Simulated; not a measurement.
We consider rock-salt SnTe (cubic form, which distorts at low temperature), described by LC-ωPBE (PAW).

Run with plane-wave cutoff 520 eV, 8×8×8 k mesh, scalar-relativistic PAW data made under PBE.

Computed at the level's own relaxed cell.

Elastic tensor (GPa, Voigt notation, ions relaxed):

```
  141.3     4.3     4.3     0.0     0.0     0.0
    4.3   141.3     4.3     0.0     0.0     0.0
    4.3     4.3   141.3     0.0     0.0     0.0
    0.0     0.0     0.0    19.8     0.0     0.0
    0.0     0.0     0.0     0.0    19.8     0.0
    0.0     0.0     0.0     0.0     0.0    19.8
```

Worked from these constants: the tetragonal shear constant is C′ = (C11 − C12)/2 = 68.5 GPa against C44 = 19.8 GPa, so the C44 shear is the softer. The Zener ratio C44/C′ is 0.29 (1 for an isotropic solid), and the Cauchy pressure C12 − C44 is -15.5 GPa. With C11 + 2C12 = 149.9 GPa all three Born conditions hold; they don't test modes at the zone boundary.

Measured, for comparison: elastic constant C11 109 GPa, elastic constant C12 2.1 GPa, elastic constant C44 9.69 GPa (temperature not stated, no zero-point or thermal correction; as tabulated in Oses et al. (2018), arXiv:1811.08464). Computed (rounded) less measured: elastic constant C11 +30 %, elastic constant C12 +105 %, elastic constant C44 +104 %.

Note: symmetry holds this phase in the static calculation, where it need not be a minimum.

The computed numbers hold no vibrational or temperature effects.
